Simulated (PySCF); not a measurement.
# M06-L/def2-TZVPPD run of BCl (SMILES [B]Cl)

What is the vertical ionisation energy of BCl at M06-L/def2-TZVPPD? The job is set up through a Python script.

Program for the calculation: PySCF 2.14.0.

2 further runs of the same task are left out: 2 set aside as unsound or not needed.

### Step 1. The molecule

BCl has 2 atoms, charge 0, and is taken as a singlet. As SMILES, `[B]Cl`. Geometry: relaxed at GFN2-xTB.

Bond lengths: B1–Cl2 1.579 Å.

### Step 2. The energy at M06-L/def2-TZVPPD

File input.py:

```python
from pyscf import gto, dft

mol = gto.M(
    atom=[
    ('B', (0.000000, 0.000000, 0.000000)),
    ('Cl', (0.000000, 0.000000, 1.578530)),
],
    charge=0,
    basis='def2-tzvppd',
    max_memory=1860,
    verbose=4,
    spin=0,
)

ks = dft.RKS(mol)
ks.xc = 'm06-l'
ks.conv_tol = 1e-10
ks.grids.level = 5
ks.kernel()
if not ks.converged:
    ks = ks.newton().run(ks.mo_coeff, ks.mo_occ)

etot = ks.e_tot
print('E(%s) = %.9f' % ('M06-L', etot))
```

Started as:

```sh
OMP_NUM_THREADS=1 python input.py
```

Output:

```text
PySCF version 2.14.0

[INPUT] num. atoms = 2
[INPUT] num. electrons = 22
[INPUT] charge = 0
[INPUT] spin (= nelec alpha-beta = 2S) = 0
[INPUT] symmetry False subgroup None
[INPUT] Mole.unit = angstrom
[INPUT] Symbol           X                Y                Z      unit          X                Y                Z       unit  Magmom
[INPUT]  1 B      0.000000000000   0.000000000000   0.000000000000 AA    0.000000000000   0.000000000000   0.000000000000 Bohr   0.0
[INPUT]  2 Cl     0.000000000000   0.000000000000   1.578530000000 AA    0.000000000000   0.000000000000   2.982989379410 Bohr   0.0

nuclear repulsion = 28.4949053411719
number of shells = 30
number of NR pGTOs = 124
number of NR cGTOs = 88
basis = def2-tzvppd
ecp = {}

******** <class 'pyscf.dft.rks.RKS'> ********
method = RKS
initial guess = minao
damping factor = 0
level_shift factor = 0
DIIS = <class 'pyscf.scf.diis.CDIIS'>
diis_start_cycle = 1
diis_space = 8
diis_damp = 0
SCF conv_tol = 1e-10
SCF conv_tol_grad = None
SCF max_cycles = 50
direct_scf = True
direct_scf_tol = 1e-13
XC library pyscf.dft.libxc version 7.0.0
    S. Lehtola, C. Steigemann, M. J.T. Oliveira, and M. A.L. Marques.,  SoftwareX 7, 1–5 (2018)
XC functionals = m06-l
    Y. Zhao and D. G. Truhlar.,  Theor. Chem. Acc. 120, 215 (2008)
radial grids:
    Treutler-Ahlrichs [JCP 102, 346 (1995); DOI:10.1063/1.469408] (M4) radial grids

becke partition: Becke, JCP 88, 2547 (1988); DOI:10.1063/1.454033
pruning grids: <function nwchem_prune>
grids dens level: 5
symmetrized grids: False
atomic radii adjust function: <function treutler_atomic_radii_adjust>
small_rho_cutoff = 0
Set gradient conv threshold to 1e-05
Initial guess from minao.
tot grids = 86208
init E= -485.222941761767
  HOMO = -0.248083361416235  LUMO = -0.0975937799339726  gap/eV = 4.09503
cycle= 1 E= -484.972162562533  delta_E= 0.251  |g|= 0.177  |ddm|= 1.42
  HOMO = -0.182810340097245  LUMO = -0.0589993315860816  gap/eV = 3.36907
cycle= 2 E= -484.964261411678  delta_E= 0.0079  |g|= 0.243  |ddm|= 0.633
  HOMO = -0.213681086066121  LUMO = -0.0788123365518227  gap/eV = 3.66997
cycle= 3 E= -484.980371120717  delta_E= -0.0161  |g|= 0.0424  |ddm|= 0.199
  HOMO = -0.215214541299876  LUMO = -0.0809670335869547  gap/eV = 3.65306
cycle= 4 E= -484.980813009443  delta_E= -0.000442  |g|= 0.0133  |ddm|= 0.0748
  HOMO = -0.215633124282743  LUMO = -0.0805742142340568  gap/eV = 3.67514
cycle= 5 E= -484.98085157092  delta_E= -3.86e-05  |g|= 0.00205  |ddm|= 0.0343
  HOMO = -0.215317278106077  LUMO = -0.080516914278639  gap/eV = 3.66810
cycle= 6 E= -484.980853319115  delta_E= -1.75e-06  |g|= 0.000856  |ddm|= 0.0147
  HOMO = -0.215591561558835  LUMO = -0.0807102822809812  gap/eV = 3.67031
cycle= 7 E= -484.980853607645  delta_E= -2.89e-07  |g|= 0.000128  |ddm|= 0.00349
  HOMO = -0.215614663232127  LUMO = -0.0807337171424576  gap/eV = 3.67030
cycle= 8 E= -484.980853619777  delta_E= -1.21e-08  |g|= 1.47e-05  |ddm|= 0.00155
  HOMO = -0.215616880071995  LUMO = -0.0807373019778608  gap/eV = 3.67026
cycle= 9 E= -484.980853619869  delta_E= -9.21e-11  |g|= 2.35e-06  |ddm|= 9.91e-05
  HOMO = -0.215617074859569  LUMO = -0.0807374802221004  gap/eV = 3.67026
Extra cycle  E= -484.980853619871  delta_E= -1.71e-12  |g|= 1.13e-06  |ddm|= 2.32e-05
converged SCF energy = -484.980853619871
E(M06-L) = -484.980853620
```

Wall time 11 s (1 thread of Arm Neoverse V1, shared host); peak memory 0.45 GiB.

### Step 3. The doublet cation

File input.py:

```python
from pyscf import gto, dft

mol = gto.M(
    atom='''
B      0.000000     0.000000     0.000000
Cl     0.000000     0.000000     2.982989
''',
    max_memory=1860,
    charge=1,
    basis='def2-tzvppd',
    verbose=3,
    spin=1,
    unit='bohr',
)

mf = dft.UKS(mol, xc='m06-l')
mf.conv_tol = 1e-10
mf.grids.level = 5
mf.kernel()
if not mf.converged:
    mf = mf.newton().run(mf.mo_coeff, mf.mo_occ)

e_tot = mf.e_tot
print(f'total energy: {e_tot:.8f} hartree')
```

Started as:

```sh
OMP_NUM_THREADS=1 python input.py
```

Output:

```text
WARN: HOMO -0.248083360019208 >= LUMO -0.248083360019216

WARN: HOMO -0.648655473201348 >= LUMO -0.667783588722969

WARN: HOMO -0.613212705907728 >= LUMO -0.678182267481449

WARN: HOMO -0.591717477810395 >= LUMO -0.656035787429631

WARN: HOMO -0.591768345287623 >= LUMO -0.656436108510439

WARN: HOMO -0.590352125490444 >= LUMO -0.655919241114056

WARN: HOMO -0.590355717876108 >= LUMO -0.65606012024386

WARN: HOMO -0.590380236932461 >= LUMO -0.656060082557714

WARN: HOMO -0.589890981633118 >= LUMO -0.653946957568683

WARN: HOMO -0.58866820375572 >= LUMO -0.655117145637376

WARN: HOMO -0.589917600985604 >= LUMO -0.655090322468782

WARN: HOMO -0.438325716023286 >= LUMO -0.476417797178012

WARN: HOMO -0.548285984716184 >= LUMO -0.575027881657022

WARN: HOMO -0.591216773617958 >= LUMO -0.657312653761587

WARN: HOMO -0.591641180027118 >= LUMO -0.656985382836721

WARN: HOMO -0.591350397707732 >= LUMO -0.657396415428023

WARN: HOMO -0.591890515619919 >= LUMO -0.657554292214829

WARN: HOMO -0.593079505497379 >= LUMO -0.656820028553029

WARN: HOMO -0.592975865022183 >= LUMO -0.656835193188874

WARN: HOMO -0.593846619521624 >= LUMO -0.651907835517014

WARN: HOMO -0.590227799489313 >= LUMO -0.65257519499827

WARN: HOMO -0.593232453015968 >= LUMO -0.647334602763725

WARN: HOMO -0.592928167232898 >= LUMO -0.604614893546245

WARN: HOMO -0.592028551697855 >= LUMO -0.624276032013789

WARN: HOMO -0.592581848868772 >= LUMO -0.607894392005981

WARN: HOMO -0.592569751792297 >= LUMO -0.599375279595829

WARN: HOMO -0.592576471274889 >= LUMO -0.600942072586093

WARN: HOMO -0.592588344057852 >= LUMO -0.599972677767518

WARN: HOMO -0.592580861118872 >= LUMO -0.600341123453777

WARN: HOMO -0.592583166750359 >= LUMO -0.599806648393319

WARN: HOMO -0.592583707806774 >= LUMO -0.599963665264504

WARN: HOMO -0.592583444991217 >= LUMO -0.600004036895026

WARN: HOMO -0.592583535977983 >= LUMO -0.600002886926145

WARN: HOMO -0.592583412001659 >= LUMO -0.599987062922011

converged SCF energy = -484.641215158153  <S^2> = 0.75753013  2S+1 = 2.007516
total energy: -484.64121516 hartree
```

Run time: 75 s. Hardware: 1 thread of Arm Neoverse V1, shared host; peak memory 0.46 GiB.

### Step 4. What came out

Level: M06-L/def2-TZVPPD.

| quantity | value |
| --- | --- |
| singlet BCl: total energy | -484.98085 Eh |
| singlet BCl: dipole moment | 2.64 D |
| singlet BCl: HOMO energy | -5.87 eV |
| singlet BCl: LUMO energy | -2.20 eV |
| singlet BCl: HOMO–LUMO gap | 3.67 eV |
| doublet cation: total energy | -484.64122 Eh |
| doublet cation: HOMO energy (highest over α and β) | -16.13 eV |
| doublet cation: ⟨S²⟩ | 0.758 |
| vertical ionisation energy (to the doublet cation) | 9.242 eV |

In words: Removing an electron at fixed nuclei costs 9.24 eV (892 kJ/mol). −ε(HOMO) before ionisation, 5.87 eV, is 3.37 eV below this ionisation energy.
